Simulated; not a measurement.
In DFT-PBEsol with PAW potentials, Na in the bcc (W type) structure (Im-3m) relaxes to a = 4.171 Å.

Electronic character: metallic (no gap).

An equation-of-state fit gives a bulk modulus of 7.9 GPa. The relaxed-ion elastic constants in GPa are C11 = 8.8, C12 = 7.4, C44 = 6.4. The elastic constants imply a Debye temperature near 165 K.

Measured, for comparison: a (Å) 4.214 [static lattice; 0 K; as given in Daniel Mejia-Rodriguez, S. B. Trickey, Physical review. B. (2018), arXiv:1807.09216] against 4.171; B₀ (GPa) 7.9 [static lattice; 0 K; as given in Daniel Mejia-Rodriguez, S. B. Trickey, Physical review. B. (2018), arXiv:1807.09216] against 7.9; C11 (GPa) 8.2 [temperature not stated; as given in arXiv:1601.06701] against 8.8. The calculation is for a static lattice.

The PBEsol relaxation kept the symmetry of its start. As this level gives no gap, shear constants depend on the k-mesh and smearing (Fermi–Dirac, 0.1 eV here).

Potentials: the later of the program's two PAW sets.
